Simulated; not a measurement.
Problem. Sr$_{3}$SbN (anti-perovskite, Pm-3m) is relaxed with DFT-PBEsol with PAW potentials. What lattice parameters of the conventional cell result?

Solution. a = 5.132 Å.

Problem. Is it a metal or does it have a gap at this level?

Solution. A gap of 0.18 eV, direct.

Measured, for comparison: gap (eV) 1.15 [temperature not stated; phase assumed; as given in arXiv:2404.16494] against 0.18. The calculation is for a static lattice.

The workflow started from a Materials Project entry (that database holds measured and hypothetical structures alike); the Crystallography Open Database copy checked does not list it. Whether it is the stable phase at ambient conditions was not checked. Symmetry was held in the PBEsol relaxation; its stability against distortions is not shown here. Spin–orbit coupling is left out.

Potentials: the later of the program's two PAW sets.
